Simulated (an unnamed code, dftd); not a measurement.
Species: C2H5N, charge 0, singlet. C2H5N (SMILES C1CN1).
B3LYP-D3(BJ)/def2-TZVP minimum from the unnamed code:
```xyz
8

C     -0.0266    -0.3964     0.7404
N     -0.0403     0.8719     0.0001
C     -0.0474    -0.3972    -0.7389
H      0.8868     1.2834    -0.0132
H     -0.9333    -0.6098     1.2927
H     -0.9693    -0.6112    -1.2653
H      0.8882    -0.7010     1.2359
H      0.8531    -0.7023    -1.2597
```
Charge 0, spin multiplicity 1.

Wanted: enthalpy of formation at 298 K (by atomisation, with harmonic B3LYP-D3(BJ) thermal terms and the atoms' measured values of the G2/97 table; no spin-orbit terms), in kcal/mol. Open shells are spin-unrestricted; no spin-orbit coupling. Correlated methods leave the cores frozen. Rows without X2C or -DK are non-relativistic. CBS(X,Y): correlation extrapolated as X^-3, Hartree-Fock from the larger set (Q,5: extrapolated as (X+1)exp(-9√X)). A bracket is a step between two methods taken in the basis named. Functionals run without relativity, which enters their misses. 'core' is core correlation in cc-pwCVTZ, 'X2C' scalar relativity in cc-pVTZ-DK, both at CCSD(T). For partners of very few electrons the exact lower level stands in for a higher one.

Measured: 30.2 kcal/mol, 126.4 kJ/mol (G2/97 table in ASE (Curtiss et al.)); atomic spin-orbit terms, which the calculations lack, would raise the computed values.

```
level                                                                            program  enthalpy of formation at 298 K (kcal/mol)  error against that value
------------------------------------------------------------------------  --------------  -----------------------------------------  ------------------------
PBE0-D4/def2-TZVPD                                                       unnamed + dftd4                                       24.4                      -5.8
CAM-B3LYP-D3(BJ)/def2-TZVPD                                              unnamed + dftd3                                       26.6                      -3.6
MP2/cc-pVQZ                                                                      unnamed                                       30.0                      -0.2
CCSD(T)/CBS(cc-pVTZ,cc-pVQZ)                                                     unnamed                                       32.6                       2.4
CCSDT(Q)/cc-pVDZ                                                                 unnamed                                       90.7                      60.5
CCSD(T)/CBS(cc-pVQZ,cc-pV5Z) + [CCSDT(Q) - CCSD(T)]/cc-pVDZ + core + X2C         unnamed                                       30.0                      -0.2
```
